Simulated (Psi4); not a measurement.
# NCO (nco radical): UB86bPBE/cc-pVDZ (density fitting)

Wanted: a structure relaxation of NCO (nco radical). 

Program for the calculation: Psi4 1.11.

3 further runs of the same task are left out: 2 that didn't finish, 1 set aside as unsound or not needed.

## 1. Starting point

The species is NCO (3 atoms), meant as a doublet with charge 0. As SMILES, `[N]=C=O`. All atoms were displaced at random from a relaxed shape. The run starts from this shape.

Bond lengths: N1–C2 1.137 Å, C2–O3 1.137 Å. Angles: N1–C2–O3 178.5°.

## 2. A geometry optimisation at UB86bPBE/cc-pVDZ (density fitting)

cno.py

```python
import psi4

psi4.set_memory('1600 MB')
psi4.set_num_threads(1)
psi4.set_output_file('psi4.out', False)

mol = psi4.geometry("""
0 2
N      1.58964517     0.67859309     1.11588706
C     -0.12480129     0.05020624    -0.01819050
O     -1.86135567    -0.60142991    -1.10463752
units bohr
""")

options = {'basis': 'cc-pVDZ', 'reference': 'uks', 'scf_type': 'disk_df', 'geom_maxiter': 50}
psi4.set_options(options)

E, wfn = psi4.optimize('b86bpbe', return_wfn=True)
print(f'b86bpbe energy: {E:.10f} Eh')
print(mol.to_string(dtype='xyz', units='Angstrom'))
```

Run with:

```console
$ python cno.py
```

Q: Predict the results. Wanted: total energy at the end; dipole moment; HOMO energy; LUMO energy; ⟨S²⟩.

Answer, from the run:

At UB86bPBE/cc-pVDZ (density fitting):

| quantity | value |
| --- | --- |
| total energy at the end | -167.98504 Eh |
| dipole moment | 0.74 D |
| HOMO energy (highest over α and β) | -7.30 eV |
| LUMO energy (lowest over α and β) | -6.91 eV |
| ⟨S²⟩ | 0.756 |

**Reading.** At the final geometry: Bond lengths: N1–C2 1.242 Å, C2–O3 1.197 Å. Angles: N1–C2–O3 180.0°. The optimisation took 7 steps and changed the energy by -0.721 eV. The measured dipole moment is 0.64 D (NIST CCCBDB); the computed value is 0.10 D (16 %) too high.

**Sources of the measured values.**

From NIST CCCBDB, for the gas: dipole moment 0.64 D.

Time and hardware: the Psi4 run behind this (3 atoms in its input) took 23 s (wall time) on one thread of Intel Xeon Platinum 8375C (Ice Lake). The host was shared with other jobs, which can slow a run.
